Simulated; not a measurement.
# MgNaH (singlet): correlated methods under varied settings at angle Na1–Mg2–H3 = 180.0°, part 2 of 2

Gaussian basis; the settings change from run to run. The steps go on from the part before.

## Step 6: HF/cc-pVDZ

Input file in.yaml:

```yaml
crystal:
  periodic: [false, false, false]
  atoms:
    - {symbol: Na, position_ang: [0.000000, 0.000000, 2.593200]}
    - {symbol: Mg, position_ang: [0.000000, 0.000000, -0.422900]}
    - {symbol: H, position_ang: [0.000000, 0.000000, -2.170300]}
basis:
  gaussian: {orbitals: cc-pVDZ}
magnetization: {spin_polarized: true, initial_magnetization: 0}
hamiltonian: {xc: hf}
output: {orbitals: {seedname: orbitals}}
```

Command:

```bash
$ dft run in.yaml --threads 1 --pin off --events-out ev --progress --plain --max-ram 2393MiB
```

The log of the run:

```text
Functional definition: HF
  name "HF"
  cite "Fock, Z. Phys. 61, 126 (1930) doi:10.1007/BF01340294"
  parent pbe
  exchange = exact_x
  correlation = 0
373 factors; integrals over basis functions are off by at most 1.1e-3 eV
mean field evaluation 1: about -9850.4604 eV, gradient 5.0e0 eV
mean field evaluation 2: about -9850.4879 eV, gradient 5.0e0 eV
mean field evaluation 4: about -9851.0217 eV, gradient 3.2e-1 eV
mean field evaluation 8: about -9851.0241 eV, gradient 1.2e-4 eV
mean field evaluation 16: about -9850.7327 eV, gradient 1.5e0 eV
mean field evaluation 32: about -9842.7026 eV, gradient 6.6e0 eV
mean field evaluation 64: about -9847.2618 eV, gradient 5.3e0 eV
mean field -9851.02411179 eV, -362.0184588442 hartree, gradient 2.0e-6 eV, S^2 0.000000; 1 other end points of the search recorded, 0 dependent functions left out
reference -9851.02411179 eV, -362.0184588442 hartree; 12, 12 occupied and 29, 29 virtual orbitals, 373 factors
Total energy: -9851.02411179 eV, -362.0184588442 hartree
```

Wall time 0.63 s (1 thread of Intel Xeon at 2.60GHz, shared host).

From the report: ⟨S²⟩ of the determinant 0.000 (pure singlet: 0.00).

## Step 7: BCCD(T) on UHF/6-31G*

Changes to in.yaml since step 6:

```diff
@@ -7,5 +7,4 @@
 basis:
-  gaussian: {orbitals: cc-pVDZ}
+  gaussian: {orbitals: "6-31G*"}
 magnetization: {spin_polarized: true, initial_magnetization: 0}
-hamiltonian: {xc: hf}
-output: {orbitals: {seedname: orbitals}}
+correlation: {method: bccd_t, electrons: valence}
```

Same command.

The log of the run:

```text
Functional definition: HF
  name "HF"
  cite "Fock, Z. Phys. 61, 126 (1930) doi:10.1007/BF01340294"
  parent pbe
  exchange = exact_x
  correlation = 0
328 factors; integrals over basis functions are off by at most 7.8e-4 eV
mean field evaluation 1: about -9849.7948 eV, gradient 5.0e0 eV
mean field evaluation 2: about -9849.8211 eV, gradient 5.1e0 eV
mean field evaluation 4: about -9850.3535 eV, gradient 3.3e-1 eV
mean field evaluation 8: about -9850.3561 eV, gradient 1.7e-4 eV
mean field evaluation 16: about -9850.2434 eV, gradient 7.9e-1 eV
mean field evaluation 32: about -9850.3293 eV, gradient 3.1e-1 eV
mean field evaluation 64: about -9848.3013 eV, gradient 2.8e-4 eV
mean field evaluation 96: about -9848.2980 eV, gradient 1.7e-1 eV
mean field -9850.35613432 eV, -361.9939111252 hartree, gradient 1.9e-6 eV, S^2 0.000000; 6 other end points of the search recorded, 0 dependent functions left out
determinant -9850.35613432 eV, -361.9939111252 hartree, with singles and doubles -9852.08655656 eV, -362.0575029694 hartree
determinant -9848.52633031 eV, -361.9266670681 hartree, with singles and doubles -9849.96017070 eV, -361.9793597304 hartree
determinant -9848.30126920 eV, -361.9183962247 hartree, with singles and doubles -9849.95520132 eV, -361.9791771090 hartree
2 core orbitals not correlated: weight in the atoms' cores, before any rotation towards them, 1.000 or more for the frozen orbitals, at most 0.000 for the correlated occupied ones
reference -9850.35613432 eV, -361.9939111252 hartree; 10, 10 occupied and 28, 28 virtual orbitals, 328 factors
second order -1.27309470 eV of doubles, -0.00000000 eV of singles
cycle   1  -1.71063067 eV  change   -9.6e-2 eV  update   2.4e-2
cycle   2  -1.71698739 eV  change   -6.4e-3 eV  update   6.8e-3
cycle   3  -1.71895306 eV  change   -2.0e-3 eV  update   2.9e-3
cycle   4  -1.71977544 eV  change   -8.2e-4 eV  update   8.6e-4
cycle   5  -1.71987274 eV  change   -9.7e-5 eV  update   3.3e-4
cycle   6  -1.71990741 eV  change   -3.5e-5 eV  update   1.6e-4
cycle   7  -1.71991496 eV  change   -7.6e-6 eV  update   6.9e-5
cycle   8  -1.71992068 eV  change   -5.7e-6 eV  update   3.2e-5
cycle   9  -1.71992207 eV  change   -1.4e-6 eV  update   1.8e-5
perturbative correction -0.03419402 eV, -0.0012566069 hartree
Total energy: -9852.11025041 eV, -362.0583737022 hartree
```

It took 2.1 s on 1 thread of Intel Xeon at 2.60GHz, shared host.

From the report: ⟨S²⟩ of the determinant 0.000 (pure singlet: 0.00); correlation -1.7541 eV; largest double amplitude 0.07.

## Step 8: CCSDT(Q)/B on UHF/cc-pVDZ

Changes to in.yaml since step 7:

```diff
@@ -7,4 +7,6 @@
 basis:
-  gaussian: {orbitals: "6-31G*"}
+  gaussian: {orbitals: cc-pVDZ}
 magnetization: {spin_polarized: true, initial_magnetization: 0}
-correlation: {method: bccd_t, electrons: valence}
+hamiltonian: {pseudopotentials: {relativity: scalar}}
+correlation: {method: ccsdt_q_b, electrons: outside_noble_gas}
+scf: {lower_state_search: full}
```

Same command.

The log of the run:

```text
Functional definition: HF
  name "HF"
  cite "Fock, Z. Phys. 61, 126 (1930) doi:10.1007/BF01340294"
  parent pbe
  exchange = exact_x
  correlation = 0
724 factors; integrals over basis functions are off by at most 1.6e-7 eV
mean field evaluation 1: about -9863.2964 eV, gradient 5.0e0 eV
mean field evaluation 2: about -9863.3283 eV, gradient 5.0e0 eV
mean field evaluation 4: about -9863.8623 eV, gradient 3.2e-1 eV
mean field evaluation 8: about -9863.8650 eV, gradient 1.6e-5 eV
mean field evaluation 16: about -9863.8650 eV, gradient 4.1e-2 eV
mean field evaluation 32: about -9863.8645 eV, gradient 3.8e-2 eV
mean field evaluation 64: about -9863.8648 eV, gradient 3.5e-2 eV
mean field evaluation 96: about -9861.8171 eV, gradient 2.0e-2 eV
mean field evaluation 128: about -9861.8067 eV, gradient 2.2e-1 eV
mean field evaluation 160: about -9861.8172 eV, gradient 4.9e-4 eV
mean field -9863.86503993 eV, -362.4903542496 hartree, gradient 2.9e-6 eV, S^2 0.000000; 8 other end points of the search recorded, 0 dependent functions left out
determinant -9863.86503993 eV, -362.4903542496 hartree, with singles and doubles -9865.58745782 eV, -362.5536519397 hartree
determinant -9862.03412934 eV, -362.4230695263 hartree, with singles and doubles -9863.42170965 eV, -362.4740621624 hartree
determinant -9861.81722820 eV, -362.4150985565 hartree, with singles and doubles -9863.46145255 eV, -362.4755226868 hartree
10 core orbitals not correlated: weight in the atoms' cores, before any rotation towards them, 1.000 or more for the frozen orbitals, at most 0.000 for the correlated occupied ones
reference -9863.86503993 eV, -362.4903542496 hartree; 2, 2 occupied and 29, 29 virtual orbitals, 724 factors
second order -1.21163346 eV of doubles, -0.00000000 eV of singles
cycle   1  -1.52289759 eV  change   -3.1e-1 eV  update   7.0e-2
cycle   2  -1.72390483 eV  change   -2.0e-1 eV  update   3.3e-2
cycle   3  -1.73114051 eV  change   -7.2e-3 eV  update   9.2e-3
cycle   4  -1.73333191 eV  change   -2.2e-3 eV  update   4.8e-3
cycle   5  -1.73478816 eV  change   -1.5e-3 eV  update   2.1e-3
cycle   6  -1.73487599 eV  change   -8.8e-5 eV  update   1.0e-3
cycle   7  -1.73476280 eV  change    1.1e-4 eV  update   4.0e-4
cycle   8  -1.73488514 eV  change   -1.2e-4 eV  update   1.9e-4
cycle   9  -1.73494980 eV  change   -6.5e-5 eV  update   7.8e-5
cycle  10  -1.73491939 eV  change    3.0e-5 eV  update   3.6e-5
cycle  11  -1.73491807 eV  change    1.3e-6 eV  update   1.8e-5
cycle  12  -1.73491718 eV  change    8.8e-7 eV  update   6.6e-6
cycle  13  -1.73491898 eV  change   -1.8e-6 eV  update   3.1e-6
cycle  14  -1.73492132 eV  change   -2.3e-6 eV  update   1.3e-6
cycle  15  -1.73492173 eV  change   -4.1e-7 eV  update   4.8e-7
perturbative correction -0.00077105 eV, -0.0000283355 hartree
Total energy: -9865.60073271 eV, -362.5541397828 hartree
Relativity: scalar
```

It took 3.4 s on 1 thread of Intel Xeon at 2.60GHz, shared host.

From the report: ⟨S²⟩ of the determinant 0.000 (pure singlet: 0.00); correlation -1.7357 eV; T1 0.014; largest double amplitude 0.06.

## Step 9: BCCD/6-31G*

Input file in.yaml:

```yaml
crystal:
  periodic: [false, false, false]
  atoms:
    - {symbol: Na, position_ang: [0.000000, 0.000000, 2.593200]}
    - {symbol: Mg, position_ang: [0.000000, 0.000000, -0.422900]}
    - {symbol: H, position_ang: [0.000000, 0.000000, -2.170300]}
basis:
  gaussian: {orbitals: "6-31G*", point_charges: [{charge: -0.50, position_ang: [2.519, -0.244, -0.820]}]}
magnetization: {spin_polarized: true, initial_magnetization: 0}
hamiltonian: {xc: {name: r2SCAN}}
correlation: {method: bccd, electrons: outside_noble_gas}
```

Same command.

The log of the run:

```text
Functional definition: r2SCAN
  name "r2SCAN"
  cite "Furness, Kaplan, Ning, Perdew & Sun, J. Phys. Chem. Lett. 11, 8208 (2020) doi:10.1021/acs.jpclett.0c02405"
  cite "Furness, Kaplan, Ning, Perdew & Sun, J. Phys. Chem. Lett. 11, 9248 (2020) doi:10.1021/acs.jpclett.0c03077"
  parent r2scan
  parameter k0 = 0.174
  parameter k1 = 0.065
  parameter a1 = 4.9479
  exchange = r2scan_x(k0 = k0, k1 = k1, a1 = a1)
  correlation = r2scan_c
328 factors; integrals over basis functions are off by at most 7.8e-4 eV
mean field evaluation 1: about -9873.2867 eV, gradient 7.6e0 eV
mean field evaluation 2: about -9873.2853 eV, gradient 7.6e0 eV
mean field evaluation 4: about -9873.9626 eV, gradient 1.9e0 eV
mean field evaluation 8: about -9874.0682 eV, gradient 6.5e-2 eV
mean field evaluation 16: about -9874.0683 eV, gradient 7.1e-6 eV
mean field evaluation 32: about -9874.0680 eV, gradient 3.6e-2 eV
mean field -9874.06829105 eV, -362.8653168124 hartree, gradient 7.1e-6 eV, S^2 0.000000; 6 other end points of the search recorded, 0 dependent functions left out
10 core orbitals not correlated: weight in the atoms' cores, before any rotation towards them, 1.000 or more for the frozen orbitals, at most 0.000 for the correlated occupied ones
reference -9850.57197485 eV, -362.0018431182 hartree; 2, 2 occupied and 28, 28 virtual orbitals, 328 factors
second order -1.08032768 eV of doubles, -0.05162455 eV of singles
cycle   1  -1.38163185 eV  change   -2.5e-1 eV  update   6.9e-2
cycle   2  -1.52496616 eV  change   -1.4e-1 eV  update   3.2e-2
cycle   3  -1.54795430 eV  change   -2.3e-2 eV  update   1.3e-2
cycle   4  -1.54929427 eV  change   -1.3e-3 eV  update   4.6e-3
cycle   5  -1.55022989 eV  change   -9.4e-4 eV  update   1.9e-3
cycle   6  -1.55044594 eV  change   -2.2e-4 eV  update   1.0e-3
cycle   7  -1.55032029 eV  change    1.3e-4 eV  update   3.9e-4
cycle   8  -1.55039394 eV  change   -7.4e-5 eV  update   1.7e-4
cycle   9  -1.55045295 eV  change   -5.9e-5 eV  update   5.9e-5
cycle  10  -1.55044075 eV  change    1.2e-5 eV  update   2.0e-5
cycle  11  -1.55044130 eV  change   -5.5e-7 eV  update   8.8e-6
cycle  12  -1.55044089 eV  change    4.2e-7 eV  update   3.4e-6
Total energy: -9852.12241573 eV, -362.0588207698 hartree
```

Run time: 6 s. Hardware: 1 thread of Intel Xeon at 2.60GHz, shared host.

From the report: ⟨S²⟩ of the determinant 0.000 (pure singlet: 0.00); correlation -1.5504 eV; largest double amplitude 0.10.

## Step 10: CASSCF(4,7)/def2-SVP

Input file in.yaml:

```yaml
crystal:
  periodic: [false, false, false]
  atoms:
    - {symbol: Na, position_ang: [0.000000, 0.000000, 2.593200]}
    - {symbol: Mg, position_ang: [0.000000, 0.000000, -0.422900]}
    - {symbol: H, position_ang: [0.000000, 0.000000, -2.170300]}
basis:
  gaussian: {orbitals: def2-SVP}
correlation: {active_space: {window: {electrons: 4, orbitals: 7}, states: [{multiplicity: 1, weights: [1, 0.5, 0.5, 1]}]}}
output: {forces: true}
```

Launched as before.

The log of the run:

```text
Functional definition: HF
  name "HF"
  cite "Fock, Z. Phys. 61, 126 (1930) doi:10.1007/BF01340294"
  parent pbe
  exchange = exact_x
  correlation = 0
550 factors; integrals over basis functions are off by at most 1.6e-7 eV
mean field evaluation 1: about -9846.8940 eV, gradient 7.0e0 eV
mean field evaluation 2: about -9846.9083 eV, gradient 7.1e0 eV
mean field evaluation 4: about -9847.4371 eV, gradient 4.2e-1 eV
mean field evaluation 8: about -9847.4394 eV, gradient 7.8e-5 eV
mean field -9847.43940346 eV, -361.8867232428 hartree, gradient 3.0e-6 eV, S^2 0.000000; 0 other end points of the search recorded, 0 dependent functions left out
reference -9847.43940346 eV, -361.8867232428 hartree; 12, 12 occupied and 26, 26 virtual orbitals, 550 factors
state -9848.22760702 eV, -361.9156891896 hartree
state -9845.77408312 eV, -361.8255238493 hartree
state -9845.27583578 eV, -361.8072135971 hartree
state -9845.27583578 eV, -361.8072135971 hartree
an earlier search ended where averaged states of different weights were degenerate, so these states were given the mean of their weights and the orbitals were optimised with it
the calculation of the forces begins
Total energy: -9846.34280075 eV, -361.8464238366 hartree
Atom 0 at     0.000000     0.000000     2.593200 Å, force     0.000000     0.000000     0.395167 eV/Å
Atom 1 at     0.000000     0.000000    -0.422900 Å, force     0.000000     0.000000    -0.114556 eV/Å
Atom 2 at     0.000000     0.000000    -2.170300 Å, force    -0.000000    -0.000000    -0.280611 eV/Å
Dipole moment:    -0.000000    -0.000000     1.235796 e Å
```

It took 4.6 s on 1 thread of Intel Xeon at 2.60GHz, shared host.

From the report: 441 determinants; active occupations (of the averaged states) 1.92, 1.29, 0.26, 0.26, 0.20, 0.05, 0.01.

## Step 11: All runs side by side

```csv
level,correlated,functions,energy (eV),time
CCSD(T) on RHF/def2-SVPD,outside noble gas,47,-9849.2120,1.4 s
HF/pcseg-2,,52,-9850.8179,0.63 s
CCSD on UHF/6-31++G**,outside noble gas,52,-9852.0232,2.4 s
CCSD on UHF/cc-pVDZ,outside noble gas,41,-9852.7295,1.2 s
HF/cc-pVDZ,,41,-9851.0241,0.63 s
BCCD(T) on UHF/6-31G*,valence,40,-9852.1103,2.1 s
CCSDT(Q)/B on UHF/cc-pVDZ (relativity set),outside noble gas,41,-9865.6007,3.4 s
"BCCD/6-31G* (beside a point charge, on r2SCAN orbitals)",outside noble gas,40,-9852.1224,6 s
"CASSCF(4,7)/def2-SVP (mean of several states)",,38,-9846.3428,4.6 s
```

## Step 12: Outcome

What follows sums up all 2 parts.

```
quantity                                                         value
    runs                                                             9
quickest                                            HF/pcseg-2, 0.63 s
 slowest  BCCD/6-31G* (beside a point charge, on r2SCAN orbitals), 6 s
```

What this shows: Total energies in different bases, with other cores or another treatment of relativity can't be set against each other. BCCD/6-31G* (beside a point charge, on r2SCAN orbitals) took 10 times as long as HF/pcseg-2; the jobs differ in more than the method.
